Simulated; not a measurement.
**The cluster Tl₂H+: trial inputs and their diagnosis**

3 inputs were typed for the cluster Tl₂H+. Each is run as it stands; the log then has to tell whether the result can be used.

Program: an electronic-structure code, Gaussian basis. Level of theory: the settings change from run to run. These are calculated values, not measurements.

1 further run of the same task is left out (set aside as unsound or not needed). Runs told in other sessions of the task aren't counted.

**1. The molecule**

The geometry comes from an earlier relaxation with PBE0-D4 in a triple-zeta def2 set; it is a stationary point. Tl takes a core potential in def2 sets; no spin-orbit term is included.

3 atoms, charge 1, spin multiplicity 1.

Atoms are counted from 1 here; the program's logs count them from 0.

Bond lengths: Tl1–H3 2.134 Å, Tl2–H3 2.134 Å. Angles: Tl1–H3–Tl2 179.9°.

As a file:

```xyz
3

Tl   -2.4392    1.3054    2.7040
Tl    0.1882   -0.0621   -0.3696
H    -1.1261    0.6224    1.1662
```

**2. Try 1**

Contents of in.yaml:

```yaml
crystal:
  periodic: [false, false, false]
  atoms:
    - {symbol: Tl, position_ang: [-2.439219, 1.305365, 2.703990]}
    - {symbol: Tl, position_ang: [0.188222, -0.062054, -0.369568]}
    - {symbol: H, position_ang: [-1.126103, 0.622389, 1.166178]}
basis:
  gaussian: {orbitals: def2-TZVPD, fitting: {mean_field: cc-pVTZ-jkfit}}
total_charge: 1
hamiltonian: {xc: {name: HF}}
correlation: {method: bccd_t, electrons: all}
scf: {omitted_lower_state_checks: [starts]}
```

Launch:

```bash
$ dft run in.yaml --threads 4 --pin off --events-out ev --progress --plain --max-ram 3916MiB
```

Log:

```text
Functional definition: HF
  name "HF"
  cite "Fock, Z. Phys. 61, 126 (1930) doi:10.1007/BF01340294"
  parent pbe
  exchange = exact_x
  correlation = 0
these checks for a lower state are left out or cut short: starts
Error: <dir> the basis set cc-pVTZ-JKFIT has no functions for Tl
```

Wall time 0.05 s (4 threads of Arm Neoverse V1, shared host).

Diagnosis: Refused before any calculation. The fitting set named has no entry for an element of this molecule. Cure: leave the fitting key out, or name a set that covers all elements and suits the basis.

**3. Try 2**

Contents of in.yaml:

```yaml
crystal:
  periodic: [false, false, false]
  atoms:
    - {symbol: Tl, position_ang: [-2.439219, 1.305365, 2.703990]}
    - {symbol: Tl, position_ang: [0.188222, -0.062054, -0.369568]}
    - {symbol: D, position_ang: [-1.126103, 0.622389, 1.166178]}
basis:
  gaussian: {orbitals: def2-TZVP}
total_charge: 1
hamiltonian: {xc: {name: HF}}
scf: {lower_state_search: off}
output: {forces: true}
```

Launched as before.

Log:

```text
Error: YAML parse error: error: line 6 column 16: `D` is not an element symbol (H … Og, case-exact)
 --> <input>:6:16
  |
4 |     - {symbol: Tl, position_ang: [-2.439219, 1.305365, 2.703990]}
5 |     - {symbol: Tl, position_ang: [0.188222, -0.062054, -0.369568]}
6 |     - {symbol: D, position_ang: [-1.126103, 0.622389, 1.166178]}
  |                ^ `D` is not an element symbol (H … Og, case-exact)
7 | basis:
8 |   gaussian: {orbitals: def2-TZVP}
  |
```

It took 0.05 s on 4 threads of Arm Neoverse V1, shared host.

What is wrong: The program refused the input. An element symbol is wrong. Cure: correct the symbol.

**4. Try 3**

Contents of in.yaml:

```yaml
crystal:
  periodic: [false, false, false]
  atoms:
    - {symbol: Tl, position_ang: [-2.439219, 1.305365, 2.703990]}
    - {symbol: Tl, position_ang: [0.188222, -0.062054, -0.369568]}
    - {symbol: H, position_ang: [-1.126103, 0.622389, 1.166178]}
basis:
  gaussian: {orbitals: def2-mTZVPP, final_grid: {core_spheres: 1, valence_spheres: 1, degree: 1}}
total_charge: 1
hamiltonian: {xc: {name: wB97M-V}}
scf: {omitted_lower_state_checks: [starts]}
output: {forces: true}
```

Same command.

Log, shortened:

```text
Functional definition: wB97M-V
  name "wB97M-V"
  cite "Mardirossian & Head-Gordon, J. Chem. Phys. 144, 214110 (2016) doi:10.1063/1.4952647"
  cite "Becke, J. Chem. Phys. 107, 8554 (1997) doi:10.1063/1.475007"
  cite "Vydrov & Van Voorhis, J. Chem. Phys. 133, 244103 (2010) doi:10.1063/1.3521275"
  # Of w^i u^j: cxij and so on, Table III.
[...]
  gx(w, u) = 1 - cx + cx01*u + cx10*w
  gss(w, u) = css00 + css04*u^4 + css10*w + css20*w^2 + css43*w^4*u^3
  gos(w, u) = cos00 + cos10*w + (cos20 + cos21*u)*w^2 + (cos60 + cos61*u)*w^6
[...]
      + integral(e_c_pw_mod_opposite_spin*gos(b97_w_opposite, b97_u_opposite)) + vv10(b, c)
[...]
931 factors; integrals over basis functions are off by at most 5.6e-4 eV
235 factors; integrals over basis functions are off by at most 5.6e-5 eV
[...]
a density is far from that of the atoms, so the factors are made again for it
1003 factors; integrals over basis functions are off by at most 2.5e-4 eV
235 factors; integrals over basis functions are off by at most 5.6e-5 eV
[...]
mean field -9462.95026980 eV, -347.7570081972 hartree, gradient 1.0e-5 eV, S^2 0.000000; 0 other end points of the search recorded, 0 dependent functions left out
[...]
reference -9462.95029129 eV, -347.7570089870 hartree; 21, 21 occupied and 56, 56 virtual orbitals, 1003 factors
Total energy: -9462.95029129 eV, -347.7570089870 hartree
Atom 0 at    -2.439219     1.305365     2.703990 Å, force   -15.230525     8.265609    16.408653 eV/Å
Atom 1 at     0.188222    -0.062054    -0.369568 Å, force    14.714031    -7.318812   -18.619621 eV/Å
Atom 2 at    -1.126103     0.622389     1.166178 Å, force     0.516494    -0.946797     2.210967 eV/Å
Dipole moment:    -0.000172    -0.000361     0.000475 e Å
Checks for a lower state left out: starts
```

It took 38 s on 4 threads of Arm Neoverse V1, shared host.

**Diagnosis.** The run converged, but a converged run isn't a right one. The integration grid is far too coarse. Its energy carries the error of the grid. Cure: drop final_grid and take the default grid.

**5. Summary**

```tsv
try	level	ended	cause	time
1	BCCD(T)/def2-TZVPD	refused	the fitting set named has no entry for an element of this molecule	0.05 s
2	HF/def2-TZVP	refused	an element symbol is wrong	0.05 s
3	wB97M-V/def2-mTZVPP	converged	the integration grid is far too coarse	38 s
```

**Reading.** 2 refused, 1 converged. A refusal costs next to no computing time. The dangerous case is the input that converges on a wrong geometry, charge, spin, basis or grid: often only a look at the input shows it.
